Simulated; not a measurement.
# PNHO (doublet): PBE, BLYP, r2SCAN, B97M-V, PBE0, B3LYP, wB97M-V, B2PLYP over vertical spin and charge gaps, def2-QZVPP, part 2 of 3

Gaussian basis; def2-QZVPP, all electrons in the functionals, frozen cores in the correlation of double hybrids and RPA.

## 14. B97M-V, charge 0, doublet

The input, in.yaml:

```yaml
crystal:
  periodic: [false, false, false]
  atoms:
    - {symbol: N, position_ang: [0.000000, -0.385084, 1.371493]}
    - {symbol: P, position_ang: [0.000000, 0.327392, -0.005904]}
    - {symbol: O, position_ang: [0.000000, -0.309237, -1.327958]}
    - {symbol: H, position_ang: [0.000000, 0.199224, 2.201813]}
basis:
  gaussian: {orbitals: "def2-QZVPP.json"}
magnetization: {spin_polarized: true, initial_magnetization: 1}
hamiltonian: {xc: {name: B97M-V}}
```

Launch:

```
> dft run in.yaml --threads 1 --pin off --events-out ev --progress --plain --max-ram 2393MiB
```

The log of the run, cut to the lines that bear on the results:

```text
Functional definition: B97M-V
  name "B97M-V"
  cite "Mardirossian & Head-Gordon, J. Chem. Phys. 142, 074111 (2015) doi:10.1063/1.4907719"
  cite "Becke, J. Chem. Phys. 107, 8554 (1997) doi:10.1063/1.475007"
  cite "Vydrov & Van Voorhis, J. Chem. Phys. 133, 244103 (2010) doi:10.1063/1.3521275"
  # Of w^i u^j: cxij and so on, Table III.
[...]
  gx(w, u) = cx00 + cx01*u + cx02*u^2 + (cx10 + cx11*u)*w
[...]
  gos(w, u) = cos00 + cos01*u + cos03*u^3 + cos10*w + cos32*w^3*u^2
[...]
      + integral(e_c_pw_mod_opposite_spin*gos(b97_w_opposite, b97_u_opposite)) + vv10(b, c)
757 factors; their error is unknown
[...]
mean field -12840.16598759 eV, -471.8673966669 hartree, gradient 7.8e-5 eV, S^2 0.755595; 0 other end points of the search recorded, 0 dependent functions left out
reference -12840.16603298 eV, -471.8673983349 hartree; 16, 15 occupied and 198, 199 virtual orbitals, 757 factors
Total energy: -12840.16603298 eV, -471.8673983349 hartree
```

Wall time 22 s (1 thread of Arm Neoverse V2, shared host); peak memory 0.32 GiB.

From the report: ⟨S²⟩ of the determinant 0.756 (pure doublet: 0.75).

## 15. B97M-V, charge 0, quartet

Changes to in.yaml since step 14:

```diff
@@ -9,3 +9,3 @@
   gaussian: {orbitals: "def2-QZVPP.json"}
-magnetization: {spin_polarized: true, initial_magnetization: 1}
+magnetization: {spin_polarized: true, initial_magnetization: 3}
 hamiltonian: {xc: {name: B97M-V}}
```

Launched as before.

The log of the run, cut to the lines that bear on the results:

```text
Functional definition: B97M-V
  name "B97M-V"
  cite "Mardirossian & Head-Gordon, J. Chem. Phys. 142, 074111 (2015) doi:10.1063/1.4907719"
  cite "Becke, J. Chem. Phys. 107, 8554 (1997) doi:10.1063/1.475007"
  cite "Vydrov & Van Voorhis, J. Chem. Phys. 133, 244103 (2010) doi:10.1063/1.3521275"
  # Of w^i u^j: cxij and so on, Table III.
[...]
  gx(w, u) = cx00 + cx01*u + cx02*u^2 + (cx10 + cx11*u)*w
[...]
  gos(w, u) = cos00 + cos01*u + cos03*u^3 + cos10*w + cos32*w^3*u^2
[...]
      + integral(e_c_pw_mod_opposite_spin*gos(b97_w_opposite, b97_u_opposite)) + vv10(b, c)
757 factors; their error is unknown
[...]
mean field -12835.90687860 eV, -471.7108772983 hartree, gradient 5.8e-5 eV, S^2 3.762297; 4 other end points of the search recorded, 0 dependent functions left out
reference -12835.90692704 eV, -471.7108790786 hartree; 17, 14 occupied and 197, 200 virtual orbitals, 757 factors
Total energy: -12835.90692704 eV, -471.7108790786 hartree
```

It took 49 s on 1 thread of Arm Neoverse V2, shared host; peak memory 0.49 GiB.

From the report: ⟨S²⟩ of the determinant 3.762 (pure quartet: 3.75).

From charge 0, doublet: +4.259 eV.

## 16. B97M-V, charge 1, singlet

Changes to in.yaml since step 15:

```diff
@@ -9,3 +9,4 @@
   gaussian: {orbitals: "def2-QZVPP.json"}
-magnetization: {spin_polarized: true, initial_magnetization: 3}
+total_charge: 1
+magnetization: {spin_polarized: true, initial_magnetization: 0}
 hamiltonian: {xc: {name: B97M-V}}
```

Launched as before.

The log of the run, cut to the lines that bear on the results:

```text
Functional definition: B97M-V
  name "B97M-V"
  cite "Mardirossian & Head-Gordon, J. Chem. Phys. 142, 074111 (2015) doi:10.1063/1.4907719"
  cite "Becke, J. Chem. Phys. 107, 8554 (1997) doi:10.1063/1.475007"
  cite "Vydrov & Van Voorhis, J. Chem. Phys. 133, 244103 (2010) doi:10.1063/1.3521275"
  # Of w^i u^j: cxij and so on, Table III.
[...]
  gx(w, u) = cx00 + cx01*u + cx02*u^2 + (cx10 + cx11*u)*w
[...]
  gos(w, u) = cos00 + cos01*u + cos03*u^3 + cos10*w + cos32*w^3*u^2
[...]
      + integral(e_c_pw_mod_opposite_spin*gos(b97_w_opposite, b97_u_opposite)) + vv10(b, c)
757 factors; their error is unknown
[...]
mean field -12829.67444782 eV, -471.4818396919 hartree, gradient 7.4e-6 eV, S^2 0.000000; 5 other end points of the search recorded, 0 dependent functions left out
reference -12829.67449214 eV, -471.4818413203 hartree; 15, 15 occupied and 199, 199 virtual orbitals, 757 factors
Total energy: -12829.67449214 eV, -471.4818413203 hartree
```

Run time: 69 s. Hardware: 1 thread of Arm Neoverse V2, shared host; peak memory 0.56 GiB.

From the report: ⟨S²⟩ of the determinant 0.000 (pure singlet: 0.00).

From charge 0, doublet: +10.492 eV.

## 17. B97M-V, charge 1, triplet

Changes to in.yaml since step 16:

```diff
@@ -10,3 +10,3 @@
 total_charge: 1
-magnetization: {spin_polarized: true, initial_magnetization: 0}
+magnetization: {spin_polarized: true, initial_magnetization: 2}
 hamiltonian: {xc: {name: B97M-V}}
```

The command is unchanged.

The log of the run, cut to the lines that bear on the results:

```text
Functional definition: B97M-V
  name "B97M-V"
  cite "Mardirossian & Head-Gordon, J. Chem. Phys. 142, 074111 (2015) doi:10.1063/1.4907719"
  cite "Becke, J. Chem. Phys. 107, 8554 (1997) doi:10.1063/1.475007"
  cite "Vydrov & Van Voorhis, J. Chem. Phys. 133, 244103 (2010) doi:10.1063/1.3521275"
  # Of w^i u^j: cxij and so on, Table III.
[...]
  gx(w, u) = cx00 + cx01*u + cx02*u^2 + (cx10 + cx11*u)*w
[...]
  gos(w, u) = cos00 + cos01*u + cos03*u^3 + cos10*w + cos32*w^3*u^2
[...]
      + integral(e_c_pw_mod_opposite_spin*gos(b97_w_opposite, b97_u_opposite)) + vv10(b, c)
757 factors; their error is unknown
[...]
mean field -12828.83225381 eV, -471.4508896326 hartree, gradient 1.1e-5 eV, S^2 2.026492; 4 other end points of the search recorded, 0 dependent functions left out
reference -12828.83229801 eV, -471.4508912570 hartree; 16, 14 occupied and 198, 200 virtual orbitals, 757 factors
Total energy: -12828.83229801 eV, -471.4508912570 hartree
```

Run time: 49 s. Hardware: 1 thread of Arm Neoverse V2, shared host; peak memory 0.49 GiB.

From the report: ⟨S²⟩ of the determinant 2.026 (pure triplet: 2.00).

From charge 0, doublet: +11.334 eV.

## 18. PBE0, charge 0, doublet

Changes to in.yaml since step 17:

```diff
@@ -9,4 +9,4 @@
   gaussian: {orbitals: "def2-QZVPP.json"}
-total_charge: 1
-magnetization: {spin_polarized: true, initial_magnetization: 2}
-hamiltonian: {xc: {name: B97M-V}}
+magnetization: {spin_polarized: true, initial_magnetization: 1}
+hamiltonian: {xc: {name: PBE0}}
+output: {orbitals: {seedname: orbitals}}
```

Launched as before.

The log of the run, cut to the lines that bear on the results:

```text
Functional definition: PBE0
  name "PBE0"
  cite "Adamo & Barone, J. Chem. Phys. 110, 6158 (1999) doi:10.1063/1.478522"
  cite "Perdew, Burke & Ernzerhof, Phys. Rev. Lett. 77, 3865 (1996) doi:10.1103/PhysRevLett.77.3865"
  parent pbe
[...]
789 factors; their error is unknown
[...]
mean field -12836.04707572 eV, -471.7160294477 hartree, gradient 6.2e-5 eV, S^2 0.757628; 0 other end points of the search recorded, 0 dependent functions left out
reference -12836.04710024 eV, -471.7160303486 hartree; 16, 15 occupied and 198, 199 virtual orbitals, 789 factors
Total energy: -12836.04710024 eV, -471.7160303486 hartree
```

Wall time 8.5 s (1 thread of Arm Neoverse V2, shared host); peak memory 0.4 GiB.

From the report: ⟨S²⟩ of the determinant 0.758 (pure doublet: 0.75).

## 19. PBE0, charge 0, quartet

Changes to in.yaml since step 18:

```diff
@@ -9,3 +9,3 @@
   gaussian: {orbitals: "def2-QZVPP.json"}
-magnetization: {spin_polarized: true, initial_magnetization: 1}
+magnetization: {spin_polarized: true, initial_magnetization: 3}
 hamiltonian: {xc: {name: PBE0}}
```

The command is unchanged.

The log of the run, cut to the lines that bear on the results:

```text
Functional definition: PBE0
  name "PBE0"
  cite "Adamo & Barone, J. Chem. Phys. 110, 6158 (1999) doi:10.1063/1.478522"
  cite "Perdew, Burke & Ernzerhof, Phys. Rev. Lett. 77, 3865 (1996) doi:10.1103/PhysRevLett.77.3865"
  parent pbe
[...]
789 factors; their error is unknown
[...]
mean field -12831.92409003 eV, -471.5645125180 hartree, gradient 3.2e-5 eV, S^2 3.763766; 1 other end points of the search recorded, 0 dependent functions left out
reference -12831.92411641 eV, -471.5645134876 hartree; 17, 14 occupied and 197, 200 virtual orbitals, 789 factors
Total energy: -12831.92411641 eV, -471.5645134876 hartree
```

Wall time 11 s (1 thread of Arm Neoverse V2, shared host); peak memory 0.41 GiB.

From the report: ⟨S²⟩ of the determinant 3.764 (pure quartet: 3.75).

From charge 0, doublet: +4.123 eV.

## 20. PBE0, charge 1, singlet

Changes to in.yaml since step 19:

```diff
@@ -9,3 +9,4 @@
   gaussian: {orbitals: "def2-QZVPP.json"}
-magnetization: {spin_polarized: true, initial_magnetization: 3}
+total_charge: 1
+magnetization: {spin_polarized: true, initial_magnetization: 0}
 hamiltonian: {xc: {name: PBE0}}
```

The command is unchanged.

The log of the run, cut to the lines that bear on the results:

```text
Functional definition: PBE0
  name "PBE0"
  cite "Adamo & Barone, J. Chem. Phys. 110, 6158 (1999) doi:10.1063/1.478522"
  cite "Perdew, Burke & Ernzerhof, Phys. Rev. Lett. 77, 3865 (1996) doi:10.1103/PhysRevLett.77.3865"
  parent pbe
[...]
789 factors; their error is unknown
[...]
mean field -12825.35783523 eV, -471.3232071050 hartree, gradient 1.4e-5 eV, S^2 0.253907; 4 other end points of the search recorded, 0 dependent functions left out
reference -12825.35785794 eV, -471.3232079396 hartree; 15, 15 occupied and 199, 199 virtual orbitals, 789 factors
Total energy: -12825.35785794 eV, -471.3232079396 hartree
```

It took 29 s on 1 thread of Arm Neoverse V2, shared host; peak memory 0.59 GiB.

From the report: ⟨S²⟩ of the determinant 0.254 (pure singlet: 0.00).

From charge 0, doublet: +10.689 eV.

## 21. PBE0, charge 1, triplet

Changes to in.yaml since step 20:

```diff
@@ -10,3 +10,3 @@
 total_charge: 1
-magnetization: {spin_polarized: true, initial_magnetization: 0}
+magnetization: {spin_polarized: true, initial_magnetization: 2}
 hamiltonian: {xc: {name: PBE0}}
```

Launched as before.

The log of the run, cut to the lines that bear on the results:

```text
Functional definition: PBE0
  name "PBE0"
  cite "Adamo & Barone, J. Chem. Phys. 110, 6158 (1999) doi:10.1063/1.478522"
  cite "Perdew, Burke & Ernzerhof, Phys. Rev. Lett. 77, 3865 (1996) doi:10.1103/PhysRevLett.77.3865"
  parent pbe
[...]
789 factors; their error is unknown
[...]
mean field -12824.64682076 eV, -471.2970778052 hartree, gradient 6.4e-6 eV, S^2 2.038218; 1 other end points of the search recorded, 0 dependent functions left out
reference -12824.64684328 eV, -471.2970786328 hartree; 16, 14 occupied and 198, 200 virtual orbitals, 789 factors
Total energy: -12824.64684328 eV, -471.2970786328 hartree
```

Run time: 19 s. Hardware: 1 thread of Arm Neoverse V2, shared host; peak memory 0.56 GiB.

From the report: ⟨S²⟩ of the determinant 2.038 (pure triplet: 2.00).

From charge 0, doublet: +11.400 eV.

## 22. B3LYP, charge 0, doublet

Changes to in.yaml since step 21:

```diff
@@ -9,5 +9,3 @@
   gaussian: {orbitals: "def2-QZVPP.json"}
-total_charge: 1
-magnetization: {spin_polarized: true, initial_magnetization: 2}
-hamiltonian: {xc: {name: PBE0}}
-output: {orbitals: {seedname: orbitals}}
+magnetization: {spin_polarized: true, initial_magnetization: 1}
+hamiltonian: {xc: {name: B3LYP}}
```

The command is unchanged.

The log of the run, cut to the lines that bear on the results:

```text
Functional definition: B3LYP
  name "B3LYP"
  cite "Stephens, Devlin, Chabalowski & Frisch, J. Phys. Chem. 98, 11623 (1994) doi:10.1021/j100096a001"
  cite "Becke, Phys. Rev. A 38, 3098 (1988) doi:10.1103/PhysRevA.38.3098"
  cite "Lee, Yang & Parr, Phys. Rev. B 37, 785 (1988) doi:10.1103/PhysRevB.37.785"
  cite "Vosko, Wilk & Nusair, Can. J. Phys. 58, 1200 (1980) doi:10.1139/p80-159"
[...]
782 factors; their error is unknown
[...]
mean field -12844.05748718 eV, -472.0104066389 hartree, gradient 5.6e-5 eV, S^2 0.756031; 0 other end points of the search recorded, 0 dependent functions left out
reference -12844.05769222 eV, -472.0104141742 hartree; 16, 15 occupied and 198, 199 virtual orbitals, 782 factors
Total energy: -12844.05769222 eV, -472.0104141742 hartree
```

Run time: 8.5 s. Hardware: 1 thread of Arm Neoverse V2, shared host; peak memory 0.4 GiB.

From the report: ⟨S²⟩ of the determinant 0.756 (pure doublet: 0.75).

## 23. B3LYP, charge 0, quartet

Changes to in.yaml since step 22:

```diff
@@ -9,3 +9,3 @@
   gaussian: {orbitals: "def2-QZVPP.json"}
-magnetization: {spin_polarized: true, initial_magnetization: 1}
+magnetization: {spin_polarized: true, initial_magnetization: 3}
 hamiltonian: {xc: {name: B3LYP}}
```

Launched as before.

The log of the run, cut to the lines that bear on the results:

```text
Functional definition: B3LYP
  name "B3LYP"
  cite "Stephens, Devlin, Chabalowski & Frisch, J. Phys. Chem. 98, 11623 (1994) doi:10.1021/j100096a001"
  cite "Becke, Phys. Rev. A 38, 3098 (1988) doi:10.1103/PhysRevA.38.3098"
  cite "Lee, Yang & Parr, Phys. Rev. B 37, 785 (1988) doi:10.1103/PhysRevB.37.785"
  cite "Vosko, Wilk & Nusair, Can. J. Phys. 58, 1200 (1980) doi:10.1139/p80-159"
[...]
782 factors; their error is unknown
[...]
mean field -12839.81732205 eV, -471.8545834444 hartree, gradient 3.8e-5 eV, S^2 3.762220; 1 other end points of the search recorded, 0 dependent functions left out
reference -12839.81753003 eV, -471.8545910876 hartree; 17, 14 occupied and 197, 200 virtual orbitals, 782 factors
Total energy: -12839.81753003 eV, -471.8545910876 hartree
```

Wall time 10 s (1 thread of Arm Neoverse V2, shared host); peak memory 0.41 GiB.

From the report: ⟨S²⟩ of the determinant 3.762 (pure quartet: 3.75).

From charge 0, doublet: +4.240 eV.

## 24. B3LYP, charge 1, singlet

Changes to in.yaml since step 23:

```diff
@@ -9,3 +9,4 @@
   gaussian: {orbitals: "def2-QZVPP.json"}
-magnetization: {spin_polarized: true, initial_magnetization: 3}
+total_charge: 1
+magnetization: {spin_polarized: true, initial_magnetization: 0}
 hamiltonian: {xc: {name: B3LYP}}
```

Launched as before.

The log of the run, cut to the lines that bear on the results:

```text
Functional definition: B3LYP
  name "B3LYP"
  cite "Stephens, Devlin, Chabalowski & Frisch, J. Phys. Chem. 98, 11623 (1994) doi:10.1021/j100096a001"
  cite "Becke, Phys. Rev. A 38, 3098 (1988) doi:10.1103/PhysRevA.38.3098"
  cite "Lee, Yang & Parr, Phys. Rev. B 37, 785 (1988) doi:10.1103/PhysRevB.37.785"
  cite "Vosko, Wilk & Nusair, Can. J. Phys. 58, 1200 (1980) doi:10.1139/p80-159"
[...]
782 factors; their error is unknown
[...]
mean field -12833.37232609 eV, -471.6177342118 hartree, gradient 4.9e-6 eV, S^2 0.137434; 4 other end points of the search recorded, 0 dependent functions left out
reference -12833.37251421 eV, -471.6177411250 hartree; 15, 15 occupied and 199, 199 virtual orbitals, 782 factors
Total energy: -12833.37251421 eV, -471.6177411250 hartree
```

Wall time 30 s (1 thread of Arm Neoverse V2, shared host); peak memory 0.59 GiB.

From the report: ⟨S²⟩ of the determinant 0.137 (pure singlet: 0.00).

From charge 0, doublet: +10.685 eV.

## 25. B3LYP, charge 1, triplet

Changes to in.yaml since step 24:

```diff
@@ -10,3 +10,3 @@
 total_charge: 1
-magnetization: {spin_polarized: true, initial_magnetization: 0}
+magnetization: {spin_polarized: true, initial_magnetization: 2}
 hamiltonian: {xc: {name: B3LYP}}
```

Same command.

The log of the run, cut to the lines that bear on the results:

```text
Functional definition: B3LYP
  name "B3LYP"
  cite "Stephens, Devlin, Chabalowski & Frisch, J. Phys. Chem. 98, 11623 (1994) doi:10.1021/j100096a001"
  cite "Becke, Phys. Rev. A 38, 3098 (1988) doi:10.1103/PhysRevA.38.3098"
  cite "Lee, Yang & Parr, Phys. Rev. B 37, 785 (1988) doi:10.1103/PhysRevB.37.785"
  cite "Vosko, Wilk & Nusair, Can. J. Phys. 58, 1200 (1980) doi:10.1139/p80-159"
[...]
782 factors; their error is unknown
[...]
mean field -12832.61703869 eV, -471.5899779115 hartree, gradient 6.0e-6 eV, S^2 2.031364; 1 other end points of the search recorded, 0 dependent functions left out
reference -12832.61722363 eV, -471.5899847081 hartree; 16, 14 occupied and 198, 200 virtual orbitals, 782 factors
Total energy: -12832.61722363 eV, -471.5899847081 hartree
```

It took 19 s on 1 thread of Arm Neoverse V2, shared host; peak memory 0.56 GiB.

From the report: ⟨S²⟩ of the determinant 2.031 (pure triplet: 2.00).

From charge 0, doublet: +11.440 eV.

[end of part 2 of 3]
